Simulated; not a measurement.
Task: GdN (rock salt, Fm-3m) is relaxed with the unnamed program at the PBE level (PAW). What lattice parameters of the conventional cell result?

Result: a = 4.984 Å.

These are the values of the symmetrised cell.

Task: Is it a metal or does it have a gap at this level?

Result: No gap at this level.

Measured, for comparison: a (Å) 4.974 [temperature not stated; as given in F. Natali, B.J. Ruck, N.O.V. Plank et al., Progress in Materials Science (2013), arXiv:1208.2410] against 4.984. The calculation is for a static lattice.

The cell was relaxed with PBE under the symmetry of its start. The final state is ferromagnetic, chosen from 3 collinear starts compared on coarse meshes (ties went to the first, and starts can fall back to one state), not a proven ground state. Caveat: open 4f shells can settle in a state that is not the lowest. No Hubbard U is applied. A small band overlap can be real or an error of a semilocal functional. Scalar-relativistic: spin–orbit coupling is off unless named, which matters more the heavier the elements.

Potentials: the later of the program's two PAW sets.
